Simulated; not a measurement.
# SiNH (singlet): one geometry, many settings at scale of all distances = 1.480, part 3 of 3

Gaussian basis; the settings change from run to run.

## (5) CCSD on UHF/6-31G*

Contents of in.yaml:

```yaml
crystal:
  periodic: [false, false, false]
  atoms:
    - {symbol: Si, position_ang: [0.000000, 0.000000, 0.034426]}
    - {symbol: N, position_ang: [0.000000, 0.000000, -2.269838]}
    - {symbol: H, position_ang: [0.000000, 0.000000, 2.235411]}
basis:
  gaussian: {orbitals: "6-31G*"}
magnetization: {spin_polarized: true, initial_magnetization: 0}
correlation: {method: ccsd, electrons: valence}
accuracy: high
```

Run with:

```bash
$ dft run in.yaml --threads 1 --pin off --events-out ev --progress --plain --max-ram 2393MiB
```

The program printed (excerpt; [...] marks lines left out):

```text
Functional definition: HF
  name "HF"
  cite "Fock, Z. Phys. 61, 126 (1930) doi:10.1007/BF01340294"
  parent pbe
[...]
632 factors; integrals over basis functions are off by at most 3.8e-9 eV
[...]
mean field -9353.24656371 eV, -343.7254713583 hartree, gradient 6.8e-9 eV, S^2 2.879730; 19 other end points of the search recorded, 0 dependent functions left out
determinant -9353.24656371 eV, -343.7254713583 hartree, with singles and doubles -9357.75538711 eV, -343.8911675620 hartree
[...]
reference -9353.24656371 eV, -343.7254713583 hartree; 5, 5 occupied and 25, 25 virtual orbitals, 632 factors
second order -3.32167149 eV of doubles, -0.00000000 eV of singles
cycle   1  -4.56836337 eV  change   -2.4e-6 eV  update   4.4e-6
[...]
cycle  27  -4.56838127 eV  change   5.6e-10 eV  update  2.8e-10
WARN: the results are in doubt because among natural orbitals full CI differs from the method by -0.326 eV
Total energy: -9357.81494499 eV, -343.8933562734 hartree
In doubt: among natural orbitals full CI differs from the method by -0.326 eV
```

Wall time 11 s (1 thread of Arm Neoverse V1, shared host).

From the report: ⟨S²⟩ of the determinant 2.880 (pure singlet: 0.00); correlation -4.5684 eV; T1 0.070; largest double amplitude 0.14. The determinant is far from a pure spin state, so its energy mixes those of several spin states (harmless only where they are near-degenerate, as at dissociation). The program marks this result as in doubt; its last lines say why.

## (6) BCCD on RHF/def2-SVP

Contents of in.yaml:

```yaml
crystal:
  periodic: [false, false, false]
  atoms:
    - {symbol: Si, position_ang: [0.000000, 0.000000, 0.034426]}
    - {symbol: N, position_ang: [0.000000, 0.000000, -2.269838]}
    - {symbol: H, position_ang: [0.000000, 0.000000, 2.235411]}
basis:
  gaussian: {orbitals: def2-SVP}
magnetization: {spin_polarized: false}
hamiltonian: {pseudopotentials: {relativity: scalar}}
correlation: {method: bccd, electrons: all}
scf: {lower_state_search: light}
output: {forces: true}
```

Launched as before.

The program printed:

```text
Functional definition: HF
  name "HF"
  cite "Fock, Z. Phys. 61, 126 (1930) doi:10.1007/BF01340294"
  parent pbe
  exchange = exact_x
  correlation = 0
359 factors; integrals over basis functions are off by at most 1.3e-3 eV
mean field evaluation 1: about -9346.1688 eV, gradient 6.0e1 eV
mean field evaluation 2: about -9346.1692 eV, gradient 6.0e1 eV
mean field evaluation 4: about -9357.6344 eV, gradient 2.3e1 eV
mean field evaluation 8: about -9360.0977 eV, gradient 2.1e-1 eV
mean field evaluation 16: about -9360.1118 eV, gradient 6.7e-1 eV
mean field evaluation 32: about -9360.0912 eV, gradient 9.9e-1 eV
mean field evaluation 64: about -9360.0963 eV, gradient 1.7e-1 eV
mean field evaluation 96: about -9360.0977 eV, gradient 4.5e-2 eV
mean field evaluation 128: about -9359.9895 eV, gradient 1.4e0 eV
mean field evaluation 160: about -9359.8728 eV, gradient 9.4e-2 eV
mean field evaluation 192: about -9359.0649 eV, gradient 9.4e0 eV
mean field evaluation 224: about -9343.9824 eV, gradient 3.7e1 eV
mean field evaluation 256: about -9359.8691 eV, gradient 1.6e-1 eV
mean field evaluation 288: about -9359.8783 eV, gradient 2.0e0 eV
mean field evaluation 320: about -9336.9467 eV, gradient 8.9e-2 eV
mean field evaluation 352: about -9360.1638 eV, gradient 5.1e-2 eV
mean field evaluation 384: about -9347.1855 eV, gradient 2.4e1 eV
mean field evaluation 416: about -9356.9974 eV, gradient 7.2e-4 eV
mean field evaluation 448: about -9346.4121 eV, gradient 3.3e1 eV
mean field evaluation 480: about -9351.6762 eV, gradient 1.6e-1 eV
mean field evaluation 512: about -9349.6582 eV, gradient 1.0e1 eV
mean field evaluation 544: about -9336.9635 eV, gradient 2.6e0 eV
mean field evaluation 576: about -9348.5272 eV, gradient 4.5e1 eV
mean field evaluation 608: about -9349.8521 eV, gradient 2.0e0 eV
mean field evaluation 640: about -9358.3183 eV, gradient 7.3e0 eV
mean field evaluation 672: about -9356.9979 eV, gradient 1.8e-1 eV
mean field evaluation 704: about -9344.6685 eV, gradient 3.9e1 eV
mean field evaluation 736: about -9358.8187 eV, gradient 3.2e0 eV
mean field evaluation 768: about -9359.8734 eV, gradient 4.0e-2 eV
mean field evaluation 800: about -9359.8728 eV, gradient 7.4e-3 eV
mean field evaluation 832: about -9351.6765 eV, gradient 3.0e-2 eV
mean field -9360.16390895 eV, -343.9796791069 hartree, gradient 1.6e-6 eV, S^2 0.000000; 15 other end points of the search recorded, 0 dependent functions left out; unrestricted orbitals would lower it
mean field evaluation 864: about -9363.9775 eV, gradient 1.9e-2 eV
mean field evaluation 896: about -9357.6344 eV, gradient 1.6e1 eV
mean field evaluation 928: about -9364.4991 eV, gradient 7.2e0 eV
mean field evaluation 960: about -9365.4386 eV, gradient 2.1e-4 eV
mean field evaluation 992: about -9364.3858 eV, gradient 2.4e0 eV
mean field evaluation 1024: about -9363.6960 eV, gradient 1.5e-1 eV
mean field evaluation 1056: about -9360.0978 eV, gradient 1.1e-5 eV
determinant -9360.16390895 eV, -343.9796791069 hartree, with singles and doubles -9368.80744888 eV, -344.2973233405 hartree
determinant -9360.09776616 eV, -343.9772484042 hartree, with singles and doubles -9369.21994990 eV, -344.3124824735 hartree
determinant -9359.87284248 eV, -343.9689826114 hartree, with singles and doubles -9367.07827609 eV, -344.2337774128 hartree
determinant -9356.99740261 eV, -343.8633121454 hartree, with singles and doubles -9364.77464840 eV, -344.1491206564 hartree
determinant -9360.16390895 eV, -343.9796791069 hartree, with singles and doubles -9369.48302244 eV, -344.3221502110 hartree
determinant -9360.09776616 eV, -343.9772484042 hartree, with singles and doubles -9369.38837364 eV, -344.3186719317 hartree
unrestricted determinant -9365.43860360 eV, -344.1735205599 hartree, S^2 2.8858
reference -9360.09776616 eV, -343.9772484042 hartree; 11, 11 occupied and 26, 26 virtual orbitals, 359 factors
second order -7.49824161 eV of doubles, -0.00000000 eV of singles
cycle   1  -5.42011989 eV  change     3.9e0 eV  update   4.1e-1
cycle   2  -8.49853439 eV  change    -3.1e0 eV  update   4.0e-1
cycle   3  -8.87902998 eV  change   -3.8e-1 eV  update   1.3e-1
cycle   4  -8.89242128 eV  change   -1.3e-2 eV  update   4.3e-2
cycle   5  -8.94759681 eV  change   -5.5e-2 eV  update   1.7e-2
cycle   6  -8.97656637 eV  change   -2.9e-2 eV  update   1.2e-2
cycle   7  -8.99432538 eV  change   -1.8e-2 eV  update   7.1e-3
cycle   8  -9.00117731 eV  change   -6.9e-3 eV  update   4.8e-3
cycle   9  -9.01607411 eV  change   -1.5e-2 eV  update   3.0e-3
cycle  10  -9.02029645 eV  change   -4.2e-3 eV  update   1.8e-3
cycle  11  -9.01790726 eV  change    2.4e-3 eV  update   1.1e-3
cycle  12  -9.02318914 eV  change   -5.3e-3 eV  update   6.4e-4
cycle  13  -9.02494306 eV  change   -1.8e-3 eV  update   3.0e-4
cycle  14  -9.02605790 eV  change   -1.1e-3 eV  update   1.4e-4
cycle  15  -9.02634164 eV  change   -2.8e-4 eV  update   7.3e-5
cycle  16  -9.02672645 eV  change   -3.8e-4 eV  update   4.3e-5
cycle  17  -9.02674714 eV  change   -2.1e-5 eV  update   2.7e-5
cycle  18  -9.02686612 eV  change   -1.2e-4 eV  update   1.3e-5
cycle  19  -9.02686695 eV  change   -8.3e-7 eV  update   5.1e-6
cycle  20  -9.02687775 eV  change   -1.1e-5 eV  update   3.0e-6
cycle  21  -9.02688847 eV  change   -1.1e-5 eV  update   1.8e-6
WARN: the results are in doubt because among natural orbitals full CI differs from the method by -0.366 eV
the calculation of the forces begins
Total energy: -9369.12465463 eV, -344.3089804368 hartree
Relativity: scalar
Atom 0 at     0.000000     0.000000     0.034426 Å, force     0.000000     0.000000    -3.491629 eV/Å
Atom 1 at     0.000000     0.000000    -2.269838 Å, force     0.000000     0.000000     5.815692 eV/Å
Atom 2 at     0.000000     0.000000     2.235411 Å, force     0.000000     0.000000    -2.324064 eV/Å
Dipole moment:    -0.000000    -0.000000     0.402777 e Å
In doubt: among natural orbitals full CI differs from the method by -0.366 eV
```

Run time: 6.5 s. Hardware: 1 thread of Arm Neoverse V1, shared host.

From the report: correlation -9.0269 eV; largest double amplitude 0.29. Mind the lines of doubt at the end of the log.

## (7) CCSDT(Q)/B/6-31G

Contents of in.yaml:

```yaml
crystal:
  periodic: [false, false, false]
  atoms:
    - {symbol: Si, position_ang: [0.000000, 0.000000, 0.034426]}
    - {symbol: N, position_ang: [0.000000, 0.000000, -2.269838]}
    - {symbol: H, position_ang: [0.000000, 0.000000, 2.235411]}
basis:
  gaussian: {orbitals: 6-31G, point_charges: [{charge: 1.00, position_ang: [2.693, -0.893, -0.582]}]}
magnetization: {spin_polarized: true, initial_magnetization: 0}
hamiltonian: {xc: {name: PBE0}}
correlation: {method: ccsdt_q_b, electrons: all}
accuracy: high
```

Launched as before.

The program printed (excerpt; [...] marks lines left out):

```text
Functional definition: PBE0
  name "PBE0"
  cite "Adamo & Barone, J. Chem. Phys. 110, 6158 (1999) doi:10.1063/1.478522"
  cite "Perdew, Burke & Ernzerhof, Phys. Rev. Lett. 77, 3865 (1996) doi:10.1103/PhysRevLett.77.3865"
  parent pbe
[...]
512 factors; integrals over basis functions are off by at most 3.9e-9 eV
[...]
mean field -9369.66768984 eV, -344.3289366128 hartree, gradient 2.5e-8 eV, S^2 2.267224; 9 other end points of the search recorded, 0 dependent functions left out
reference -9352.40577026 eV, -343.6945727688 hartree; 11, 11 occupied and 13, 13 virtual orbitals, 512 factors
second order -2.72094568 eV of doubles, -0.58022755 eV of singles
cycle   1  -3.08214674 eV  change    2.3e-1 eV  update   1.3e-1
[...]
cycle  86  -3.98950165 eV  change   3.8e-10 eV  update  4.2e-10
perturbative correction -0.07380819 eV, -0.0027124011 hartree
WARN: the results are in doubt because among natural orbitals full CI differs from the method by -0.148 eV
Total energy: -9356.46908011 eV, -343.8438966514 hartree
In doubt: among natural orbitals full CI differs from the method by -0.148 eV
```

Run time: 68 s. Hardware: 1 thread of Arm Neoverse V1, shared host; peak memory 0.64 GiB.

From the report: ⟨S²⟩ of the determinant 2.267 (pure singlet: 0.00); correlation -4.0633 eV; T1 0.042; largest double amplitude 0.26. The determinant is far from a pure spin state, so its energy mixes those of several spin states (harmless only where they are near-degenerate, as at dissociation). The orbitals are Kohn-Sham ones, so correlation energy and T1 don't compare with those on Hartree-Fock orbitals. The program marks this result as in doubt; its last lines say why.

## (8) All runs side by side

 † marks a result that the program doubts.

```
                                                       level         correlated  functions  energy (eV)   time
           NEVPT4(SD)(6,4)/6-31G* (mean of several states) †            valence         36   -9355.3693  3.3 s
                                CCSD(T) on RHF/aug-cc-pVDZ †  outside noble gas         59   -9360.1087   11 s
                                        MRCISD+Q(4,3)/STO-3G  outside noble gas         15   -9243.3315  1.9 s
                                        CCSD on UHF/6-31G* †            valence         36   -9357.8149   11 s
                     BCCD on RHF/def2-SVP (relativity set) †                all         37   -9369.1247  6.5 s
CCSDT(Q)/B/6-31G (beside a point charge, on PBE0 orbitals) †                all         24   -9356.4691   68 s
```

## (9) Outcome

The summary covers parts 1 to 3.

| quantity | value |
| --- | --- |
| runs | 6 |
| quickest | MRCISD+Q(4,3)/STO-3G, 1.9 s |
| slowest | CCSDT(Q)/B/6-31G (beside a point charge, on PBE0 orbitals) †, 68 s |

In words: Total energies in different bases, with other cores or another treatment of relativity can't be set against each other. CCSDT(Q)/B/6-31G (beside a point charge, on PBE0 orbitals) † took 36 times as long as MRCISD+Q(4,3)/STO-3G; the jobs differ in more than the method.
